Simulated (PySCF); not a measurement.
**BH3 (SMILES [H]B([H])[H]): PBE/6-31G**

Aim: the vertical ionisation energy of BH3 at PBE/6-31G, from 2 runs. 

The results are computed with PySCF 2.14.0.

12 further runs of the same task are left out: 1 that didn't finish, 11 set aside as unsound or not needed.

## Step 1: Starting point

BH3: 4 atoms, total charge 0, spin state singlet. SMILES: `[H]B([H])[H]`. Geometry: relaxed at GFN2-xTB.

Bond lengths: B1–H2 1.164 Å, B1–H3 1.165 Å, B1–H4 1.165 Å. Angles: H2–B1–H3 120.0°, H2–B1–H4 120.0°, H3–B1–H4 120.0°.

## Step 2: A single-point energy at PBE/6-31G

The input, calc.py:

```python
# BH3
from pyscf import gto, dft

mol = gto.M(
    atom='''
B    0.000060   0.000030  -0.001400
H    1.163870  -0.030320   0.015280
H   -0.555340   1.023410  -0.018650
H   -0.608600  -0.993120   0.004770
''',
    max_memory=1860,
    spin=0,
    verbose=3,
    charge=0,
    basis='6-31g',
)

calc0 = dft.RKS(mol)
calc0.xc = 'pbe'
calc0.conv_tol = 1e-10
calc0.grids.level = 5
calc0.kernel()
if not calc0.converged:
    calc0 = calc0.newton().run(calc0.mo_coeff, calc0.mo_occ)

e_tot = calc0.e_tot
print('E = %.10f Eh' % e_tot)
```

The run is started by

```sh
OMP_NUM_THREADS=1 python calc.py
```

The log of the run:

```text
converged SCF energy = -26.534715162518
E = -26.5347151625 Eh
```

Run time: 1.4 s. Hardware: 1 thread of Arm Neoverse V1, shared host; peak memory 0.16 GiB.

## Step 3: The doublet cation, same level

The input, input.py:

```python
from pyscf import gto, dft

mol = gto.M(
    atom='''
B    0.000060   0.000030  -0.001400
H    1.163870  -0.030320   0.015280
H   -0.555340   1.023410  -0.018650
H   -0.608600  -0.993120   0.004770
''',
    verbose=4,
    basis='6-31g',
    spin=1,
    max_memory=1860,
    charge=1,
)

mf = dft.UKS(mol)
mf.xc = 'pbe'
mf.conv_tol = 1e-10
mf.grids.level = 5
mf.kernel()
if not mf.converged:
    mf = mf.newton().run(mf.mo_coeff, mf.mo_occ)

e_tot = mf.e_tot
print('E(%s) = %.9f' % ('PBE', e_tot))
```

The run is started by

```sh
OMP_NUM_THREADS=1 python input.py
```

The log of the run:

```text
PySCF version 2.14.0

[INPUT] num. atoms = 4
[INPUT] num. electrons = 7
[INPUT] charge = 1
[INPUT] spin (= nelec alpha-beta = 2S) = 1
[INPUT] symmetry False subgroup None
[INPUT] Mole.unit = angstrom
[INPUT] Symbol           X                Y                Z      unit          X                Y                Z       unit  Magmom
[INPUT]  1 B      0.000060000000   0.000030000000  -0.001400000000 AA    0.000113383567   0.000056691784  -0.002645616574 Bohr   0.0
[INPUT]  2 H      1.163870000000  -0.030320000000   0.015280000000 AA    2.199395544598  -0.057296496097   0.028875015183 Bohr   0.0
[INPUT]  3 H     -0.555340000000   1.023410000000  -0.018650000000 AA   -1.049440506016   1.933964613141  -0.035243392223 Bohr   0.0
[INPUT]  4 H     -0.608600000000  -0.993120000000   0.004770000000 AA   -1.150087319410  -1.876724808828   0.009013993614 Bohr   0.0

nuclear repulsion = 7.60308191129664
number of shells = 11
number of NR pGTOs = 34
number of NR cGTOs = 15
basis = 6-31g
ecp = {}

******** <class 'pyscf.dft.uks.UKS'> ********
method = UKS
initial guess = minao
damping factor = 0
level_shift factor = 0
DIIS = <class 'pyscf.scf.diis.CDIIS'>
diis_start_cycle = 1
diis_space = 8
diis_damp = 0
SCF conv_tol = 1e-10
SCF conv_tol_grad = None
SCF max_cycles = 50
direct_scf = True
direct_scf_tol = 1e-13
number electrons alpha = 4  beta = 3
XC library pyscf.dft.libxc version 7.0.0
    S. Lehtola, C. Steigemann, M. J.T. Oliveira, and M. A.L. Marques.,  SoftwareX 7, 1–5 (2018)
XC functionals = pbe
    J. P. Perdew, K. Burke, and M. Ernzerhof.,  Phys. Rev. Lett. 77, 3865 (1996)
    J. P. Perdew, K. Burke, and M. Ernzerhof.,  Phys. Rev. Lett. 78, 1396 (1997)
    J. P. Perdew, K. Burke, and M. Ernzerhof.,  Phys. Rev. Lett. 77, 3865 (1996)
    J. P. Perdew, K. Burke, and M. Ernzerhof.,  Phys. Rev. Lett. 78, 1396 (1997)
radial grids:
    Treutler-Ahlrichs [JCP 102, 346 (1995); DOI:10.1063/1.469408] (M4) radial grids

becke partition: Becke, JCP 88, 2547 (1988); DOI:10.1063/1.454033
pruning grids: <function nwchem_prune>
grids dens level: 5
symmetrized grids: False
atomic radii adjust function: <function treutler_atomic_radii_adjust>
small_rho_cutoff = 0
Set gradient conv threshold to 1e-05
tot grids = 113784
init E= -26.3249803957592
[... the frontier-level lines of each cycle are left out ...]


cycle= 1 E= -26.0424609597329  delta_E= 0.283  |g|= 0.119  |ddm|= 1.01
cycle= 2 E= -26.0205324225685  delta_E= 0.0219  |g|= 0.185  |ddm|= 0.686
cycle= 3 E= -26.0470190472723  delta_E= -0.0265  |g|= 0.0873  |ddm|= 0.652
cycle= 4 E= -26.0420619398918  delta_E= 0.00496  |g|= 0.113  |ddm|= 0.633
cycle= 5 E= -26.0444778503341  delta_E= -0.00242  |g|= 0.105  |ddm|= 0.279
cycle= 6 E= -26.0471723378518  delta_E= -0.00269  |g|= 0.0901  |ddm|= 0.15
cycle= 7 E= -26.0488294220379  delta_E= -0.00166  |g|= 0.0822  |ddm|= 0.103
cycle= 8 E= -26.0452008829492  delta_E= 0.00363  |g|= 0.0951  |ddm|= 0.38
cycle= 9 E= -26.0475557647368  delta_E= -0.00235  |g|= 0.0827  |ddm|= 0.0553
cycle= 10 E= -26.0507447413076  delta_E= -0.00319  |g|= 0.0646  |ddm|= 0.0839
cycle= 11 E= -26.0532682855359  delta_E= -0.00252  |g|= 0.0474  |ddm|= 0.0719
cycle= 12 E= -26.0515667601476  delta_E= 0.0017  |g|= 0.0602  |ddm|= 0.0425
cycle= 13 E= -26.0561197031934  delta_E= -0.00455  |g|= 0.00604  |ddm|= 0.191
cycle= 14 E= -26.0558056033255  delta_E= 0.000314  |g|= 0.0163  |ddm|= 0.0535
cycle= 15 E= -26.0558223269321  delta_E= -1.67e-05  |g|= 0.0159  |ddm|= 0.00117
cycle= 16 E= -26.0561514672982  delta_E= -0.000329  |g|= 0.00126  |ddm|= 0.0531
cycle= 17 E= -26.0561528694816  delta_E= -1.4e-06  |g|= 0.000468  |ddm|= 0.00469
cycle= 18 E= -26.0561518138608  delta_E= 1.06e-06  |g|= 0.00103  |ddm|= 0.0051
cycle= 19 E= -26.0561531982698  delta_E= -1.38e-06  |g|= 0.000115  |ddm|= 0.00294
cycle= 20 E= -26.0561532141178  delta_E= -1.58e-08  |g|= 3.86e-05  |ddm|= 0.000503
cycle= 21 E= -26.0561532161009  delta_E= -1.98e-09  |g|= 2.74e-06  |ddm|= 0.000117
cycle= 22 E= -26.0561532161109  delta_E= -1.01e-11  |g|= 2e-08  |ddm|= 9.07e-06
Extra cycle  E= -26.0561532161109  delta_E= 6.39e-14  |g|= 1.77e-07  |ddm|= 6.43e-07
converged SCF energy = -26.0561532161109  <S^2> = 0.75246951  2S+1 = 2.002468
E(PBE) = -26.056153216
```

Run time: 4.2 s. Hardware: 1 thread of Arm Neoverse V1, shared host; peak memory 0.18 GiB.

## Step 4: Summary of results

Level: PBE/6-31G.

| quantity | value |
| --- | --- |
| singlet BH3: total energy | -26.53472 Eh |
| singlet BH3: dipole moment | 0.00 D |
| singlet BH3: HOMO energy | -8.40 eV |
| singlet BH3: LUMO energy | -2.72 eV |
| singlet BH3: HOMO–LUMO gap | 5.68 eV |
| doublet cation: total energy | -26.05615 Eh |
| doublet cation: HOMO energy (highest over α and β) | -17.58 eV |
| doublet cation: LUMO energy (lowest over α and β) | -17.52 eV |
| doublet cation: ⟨S²⟩ | 0.752 |
| vertical ionisation energy (to the doublet cation) | 13.022 eV |

In words: The vertical ionisation energy comes to 13.02 eV (1256 kJ/mol). The negative HOMO energy of the first species, 8.40 eV, lies 4.63 eV below that difference.
